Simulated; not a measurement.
Problem. Pb (fcc (Cu type), Fm-3m) is relaxed with DFT-PBE with PAW potentials. What lattice parameters of the conventional cell result?

Solution. a = 5.041 Å.

Measured, for comparison: a (Å) 4.902 [static lattice; 0 K; as given in Gábor I. Csonka, John P. Perdew, Adrienn Ruzsinszky et al., Physical Review B (2009), arXiv:0903.4037] against 5.041. The calculation is for a static lattice.

The cell was relaxed with PBE under the symmetry of its start. Spin–orbit coupling is left out wherever it is not named.

Potentials: the later of the program's two PAW sets.
